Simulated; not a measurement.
# BH3S (triplet): trial inputs and their diagnosis at distance B1–H4 along a hydrogen transfer = 1.423 Å

2 inputs are run for BH3S (triplet) as typed; the log has to tell whether the result can be used and what must change.

Method: the settings change from run to run; program: unnamed code, Gaussian basis.

## Step 1: The system

The geometry derives from fragments relaxed apart (PBE0/def2-TZVP) and kept rigid, so it is no stationary point. A hydrogen atom is moved between rigid fragments.

5 atoms, charge 0, spin multiplicity 3.

Atoms are counted from 1 here; the program's logs count them from 0.

Bond lengths: B1–H2 1.193 Å, B1–H3 1.193 Å, B1–H4 1.423 Å, H4–S5 1.553 Å. Angles: H2–B1–H3 120.0°, H2–B1–H4 120.0°, H3–B1–H4 120.0°, B1–H4–S5 180.0°.

## Step 2: Try 1

The input, in.yaml:

```yaml
crystal:
  periodic: [false, false, false]
  atoms:
    - {symbol: B, position_ang: [-2.084034, 0.000000, 0.000000]}
    - {symbol: H, position_ang: [-2.680768, 1.033571, 0.000000]}
    - {symbol: H, position_ang: [-2.680768, -1.033571, 0.000000]}
    - {symbol: H, position_ang: [-0.661034, 0.000000, 0.000000]}
    - {symbol: S, position_ang: [0.891966, 0.000000, 0.000000]}
basis:
  gaussian: {orbitals: cc-pVDZ, point_charges: [{charge: 0.50, position_ang: [5.067, 0.335, 0.935]}]}
magnetization: {spin_polarized: false, initial_magnetization: 2}
correlation: {method: sc_nevpt2, electrons: outside_noble_gas, active_space: {window: {electrons: 4, orbitals: 3}, states: [{multiplicity: 3, weights: [1, 1, 0.5, 0.5]}], root: 0}}
```

Started as:

```sh
> dft run in.yaml --threads 1 --pin off --events-out ev --progress --plain --max-ram 2393MiB
```

Standard output:

```text
Functional definition: HF
  name "HF"
  cite "Fock, Z. Phys. 61, 126 (1930) doi:10.1007/BF01340294"
  parent pbe
  exchange = exact_x
  correlation = 0
872 factors; integrals over basis functions are off by at most 2.1e-7 eV
mean field evaluation 1: about -11532.0289 eV, gradient 1.1e1 eV
mean field evaluation 2: about -11532.0500 eV, gradient 1.1e1 eV
mean field evaluation 4: about -11532.9982 eV, gradient 1.6e0 eV
mean field evaluation 8: about -11533.0221 eV, gradient 2.4e-1 eV
mean field evaluation 16: about -11533.0246 eV, gradient 1.2e-5 eV
mean field evaluation 32: about -11532.9952 eV, gradient 1.4e0 eV
mean field evaluation 64: about -11532.1127 eV, gradient 1.1e1 eV
mean field -11533.02463987 eV, -423.8308381503 hartree, gradient 1.8e-6 eV, S^2 2.000000; 5 other end points of the search recorded, 0 dependent functions left out
reference -11533.02463987 eV, -423.8308381503 hartree; 13, 11 occupied and 34, 36 virtual orbitals, 872 factors
Error: 4 states are sought, and the space of determinants holds 3 states of this symmetry and spin
```

Run time: 1.2 s. Hardware: 1 thread of Intel Xeon Platinum 8488C, shared host.

What is wrong: The run stopped with an error. It says: «4 states are sought, and the space of determinants holds 3 states of this symmetry and spin». Cure: ask for fewer states or enlarge the space.

## Step 3: Try 2

The input, in.yaml:

```yaml
crystal:
  periodic: [false, false, false]
  atoms:
    - {symbol: B, position_ang: [-2.084034, 0.000000, 0.000000]}
    - {symbol: H, position_ang: [-2.680768, 1.033571, 0.000000]}
    - {symbol: H, position_ang: [-2.680768, -1.033571, 0.000000]}
    - {symbol: H, position_ang: [-0.661034, 0.000000, 0.000000]}
    - {symbol: S, position_ang: [0.891966, 0.000000, 0.000000]}
basis:
  gaussian: {orbitals: 6-31G, point_charges: [{charge: 0.50, position_ang: [4.208, -0.401, 0.643]}]}
magnetization: {spin_polarized: false, initial_magnetization: 2}
correlation: {active_space: {ras: {orbitals: [5, 2, 15], electrons: 32, max_holes: 2, max_particles: 2}, fixed_orbitals: true}}
```

The command is unchanged.

Standard output:

```text
Functional definition: HF
  name "HF"
  cite "Fock, Z. Phys. 61, 126 (1930) doi:10.1007/BF01340294"
  parent pbe
  exchange = exact_x
  correlation = 0
362 factors; integrals over basis functions are off by at most 2.7e-4 eV
mean field evaluation 1: about -11530.7532 eV, gradient 1.2e1 eV
mean field evaluation 2: about -11530.7507 eV, gradient 1.2e1 eV
mean field evaluation 4: about -11531.8822 eV, gradient 1.5e0 eV
mean field evaluation 8: about -11531.9135 eV, gradient 6.1e-3 eV
mean field evaluation 16: about -11531.8973 eV, gradient 7.9e-2 eV
mean field evaluation 32: about -11531.3816 eV, gradient 7.6e0 eV
mean field -11531.91351746 eV, -423.7900051550 hartree, gradient 7.1e-6 eV, S^2 2.000000; 5 other end points of the search recorded, 0 dependent functions left out
reference -11531.91351746 eV, -423.7900051550 hartree; 13, 11 occupied and 15, 17 virtual orbitals, 362 factors
Error: 32 electrons in 22 orbitals form no window around the highest filled level of the reference
```

It took 0.33 s on 1 thread of Intel Xeon Platinum 8488C, shared host.

Diagnosis: The run stopped with an error. The electron count of the restricted space is wrong. To mend it, count the correlated electrons again.

## Step 4: Summary

```tsv
try	level	ended	cause	time
1	NEVPT2(4,3)/cc-pVDZ	stopped by an error	4 states are sought, and the space of determinants holds 3 states of this symmetry and spin	1.2 s
2	CISD/6-31G	stopped by an error	the electron count of the restricted space is wrong	0.33 s
```

2 stopped by an error.
